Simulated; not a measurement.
### Question
Ag (fcc (Cu type), Fm-3m) is relaxed with r²SCAN in a plane-wave PAW code. What lattice parameters of the conventional cell result?

### Answer
a = 4.104 Å.

Measured, for comparison: a (Å) 4.062 [static lattice; 0 K; as given in Daniel Mejia-Rodriguez, S. B. Trickey, Physical review. B. (2018), arXiv:1807.09216] against 4.104. The calculation is for a static lattice.

The r²SCAN relaxation kept the symmetry of its start. No spin polarisation was allowed.

Potentials: the later of the program's two PAW sets.
